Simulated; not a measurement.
hcp Sc, treated with PBEsol (plane waves, PAW).

Settings: plane-wave cutoff 520 eV, 24×24×12 k mesh (along the axes of the cell as run), Fermi–Dirac smearing of 0.024 eV (width set automatically), scalar-relativistic PAW data made under PBE.

Computed at the level's own relaxed cell.

```yaml
crystal:
  lattice:
    - [3.27732, 0.00000, 0.00000]
    - [-1.63866, 2.83824, 0.00000]
    - [0.00000, 0.00000, 5.08488]
  atoms:
    - { symbol: Sc, position: [0.66667, 0.33333, 0.75000] }
    - { symbol: Sc, position: [0.33333, 0.66667, 0.25000] }
```

Problem. Give the elastic tensor (Voigt notation, GPa, ions relaxed, in the Cartesian axes of the cell as printed).

Solution. 
```
  106.7    38.9    30.1     0.0     0.0     0.0
   38.9   106.7    30.1     0.0     0.0     0.0
   30.1    30.1   104.8     0.0     0.0     0.0
    0.0     0.0     0.0    32.2     0.0     0.0
    0.0     0.0     0.0     0.0    32.2     0.0
    0.0     0.0     0.0     0.0     0.0    33.9
```

Measured, for comparison: elastic constant C11 99 GPa, elastic constant C44 28 GPa, elastic constant C33 107 GPa (temperature not stated, not corrected to a static lattice; as tabulated in Mehl and Papaconstantopoulos (1996), arXiv:mtrl-th/9602003). Computed less measured: elastic constant C11 +8 %, elastic constant C44 +15 %, elastic constant C33 -2 %.
